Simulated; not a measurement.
Between its transverse and longitudinal optical frequencies a polar crystal has a negative permittivity, reflects like a metal and carries surface phonon polaritons.

The yardstick is 3C-SiC. Cubic crystals with one infrared-active mode.

Methods, by column: ω_TO: PBE, linear response at the zone centre; ε∞, ε₀: PBE, linear response, mean over directions (which differ by under 30 %).

Runs started from generated or typed cells of the structure named: CaF2; 3C-SiC; CsCl. Spin–orbit coupling is left out unless named.

| crystal | ω_TO (cm⁻¹) | ε∞ | ε₀ (static) | measured ω_TO (cm⁻¹) |
|---|---|---|---|---|
| CaF2 (fluorite) | 228 | 2.26 | 8.73 | – |
| 3C-SiC, reference | 775 | 7.01 | 10.4 | 796 |
| Mg2Si (Fm-3m) | 273 | 15.4 | 23.4 | – |
| CsCl (CsCl type) | 74 | 2.74 | 10.3 | 106 |
| Be2C (Fm-3m) | 634 | 6.98 | 14.9 | – |

Model: Lyddane–Sachs–Teller: ω_LO = ω_TO √(ε₀/ε∞); surface mode against vacuum, where ε = −1: ω_TO √((ε₀ + 1)/(ε∞ + 1)); wavelength = 10⁴/wavenumber; width = (ω_LO − ω_TO)/ω_TO.

**Question.** Compute ω_LO by LST, surface mode, surface-mode wavelength and band width for CsCl, showing the steps.

**Answer.** 
- ω_LO = 74 × √(10.3/2.74) = 143.5 cm⁻¹
- surface mode: 74 × √((10.3 + 1)/(2.74 + 1)) = 128.6 cm⁻¹
- surface-mode wavelength: 10⁴/128.6 = 77.8 μm
- band width: 100 × (143.5 − 74)/74 = 94 %

**Question.** Put the candidates in order of band width, highest first.

**Answer.** The same steps for every row:

```csv
crystal,ω_LO by LST (cm⁻¹),surface mode (cm⁻¹),surface-mode wavelength (μm),band width (%)
CaF2 (fluorite),448.1,393.9,25.4,97
"3C-SiC, reference",944.0,924.6,10.8,22
Mg2Si (Fm-3m),336.5,333.0,30.0,23
CsCl (CsCl type),143.5,128.6,77.8,94
Be2C (Fm-3m),926.3,894.9,11.2,46
```

Ranking by band width, highest first: CaF2 (97 ± 6.3) ≈ CsCl (94 ± 6.2), Be2C (46 ± 4.7), Mg2Si (23 ± 4.0) ≈ 3C-SiC (22 ± 3.9). The ± follows from allowances picked for this note (ω_TO 3 %, ε∞ 4 %, ε₀ 5 %, 0.5 % on the figure itself), carried to first order and added in quadrature; ≈ joins neighbours closer than their two ± added in quadrature. 3 of the 4 others clearly beat the reference on this figure.

ω_TO, computed minus measured: 3C-SiC −3 %, CsCl −30 %. The miss passes 2.5 times the allowance (10 % at least for gaps, and where none is set) for CsCl; the cause may lie in the method, in the phase or state computed, or in the measured entry.

Damping, which sets the quality of the modes, is not computed. Where several phases of a formula are at hand, those over 0.1 eV/atom above the lowest were not drawn (by r²SCAN where it compared them, else by the largest value; a layered or molecular lowest phase counts only with a dispersion term); other phases could lie lower still. The rows are a sample and no shortlist: familiar crystals first, some related and some not, whatever their agreement with measurement; tables with many equal figures were not kept. Limits of the draw: cubic crystals with one polar mode, ε₀ over 1.03 ε∞; for ε, values under 300, no layered crystals; no unfamiliar magnets, and cubic perovskites only if shown or known to be stable. As a rule kept out of such tables: 4f compounds, open-shell compounds run without a Hubbard term, cells found unstable in the tests at hand, cells close to a higher symmetry, and runs set to a pressure or over 12 % in volume from the crystal's fullest run. A dash marks a value that is not given here.

A measured value of the kinds listed is shown where the reference table holds a checked lead value of that kind for the structure, not marked there as doubtful, approximate or recalled, whatever its agreement with ours; values from the Materials Project, the COD, web pages and sources after 2024 are not used, and direct gaps only where our runs find the gap direct. Sources of the measured entries: 3C-SiC ω_TO (temperature not stated), as given in Wang et al. 1996, arXiv:mtrl-th/9510002. CsCl ω_TO (temperature not stated), as given in arXiv:cond-mat/9408044. Differences from them hold thermal and zero-point effects unless the basis says static lattice.
